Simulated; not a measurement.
**PbCl2 (Pnma, No. 62)**

Method: PBE (plane waves, PAW).

Settings: plane-wave cutoff 520 eV, 8×6×4 k mesh (along the axes of the cell as run), Fermi–Dirac smearing 0.01 eV, scalar-relativistic PAW data made under PBE.

Cell (relaxed at this level):

```
PbCl2
1.0
    4.57921     0.00000     0.00000
    0.00000     7.80111     0.00000
    0.00000     0.00000     9.48161
Pb Cl
4 8
Direct
  0.25000   0.73486   0.57861
  0.25000   0.23486   0.92139
  0.75000   0.26514   0.42139
  0.75000   0.76514   0.07861
  0.25000   0.64158   0.91525
  0.25000   0.14158   0.58475
  0.75000   0.35842   0.08475
  0.75000   0.85842   0.41525
  0.25000   0.50792   0.34801
  0.25000   0.00792   0.15199
  0.75000   0.49208   0.65199
  0.75000   0.99208   0.84801
```

| Quantity | Result |
|---|---|
| bulk modulus | 15.0 GPa |
| band gap | 3.75 eV |
| smallest direct gap on the k points sampled | 3.93 eV |
| direct gap at Γ | 4.24 eV |

Measured, for comparison: band gap 4.86 eV (temperature not stated, no zero-point or thermal correction; as tabulated in Jishi et al. (2016), arXiv:1606.03425).

Note: the volume lies 8 % above that of the published cell; the bulk modulus comes from volumes at which shape and atoms were relaxed.

Spin–orbit coupling is not included; with these elements it can move the gap by several tenths of an eV or more.

Computing time: around 50 core-minutes (rough).
